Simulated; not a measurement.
In plane-wave PAW r²SCAN, CuCl in the zinc blende structure (F-43m) relaxes to a = 5.357 Å. Cu has 4 nearest neighbours from 2.32 Å (tetrahedral); Cl has 4 nearest neighbours from 2.32 Å (tetrahedral). Its formation energy from the elements is -0.50 eV/atom, with no fitted shifts.

The Kohn–Sham gap is 0.97 eV (direct). The valence maximum lies at Γ and the conduction minimum at Γ. The screened hybrid HSE06 puts the gap at 2.41 eV. The electron mass is 0.27 mₑ (isotropic).

The bulk modulus is 56.8 GPa. The relaxed-ion elastic constants in GPa are C11 = 64.0, C12 = 53.3, C44 = 13.3. The elastic constants imply a Debye temperature near 186 K. Perturbation theory gives ε∞ = 4.50. Letting the ions move raises it to ε0 = 6.95. Born charges are Cu +1.03, Cl -1.03 e. The phonon dispersion is stable (no imaginary branch). Without the LO–TO term the highest mode at Γ lies at 4.67 THz. Bader charges are Cu +0.65, Cl -0.65 e.

Measured, for comparison: gap (eV) 3.39 [0 K or low temperature; 2 K; as given in arXiv:1206.3780] against 0.97; HSE06 2.41; a (Å) 5.409 [0 K or low temperature; extrapolated to low temperature; as given in arXiv:1206.3780] against 5.357; B₀ (GPa) 38.1 [temperature not stated; as given in Abhijith M. Gopakumar, M. K. Gupta, R. Mittal et al., Physical Chemistry Chemical Physics (2017), arXiv:1612.07068] against 56.8. The calculation is for a static lattice.

The r²SCAN relaxation kept the symmetry of its start. The run is not spin-polarised. The references are the lowest solids computed at this level, not always the standard phases (solids in place of the gases).

Potentials: the later of the program's two PAW sets.
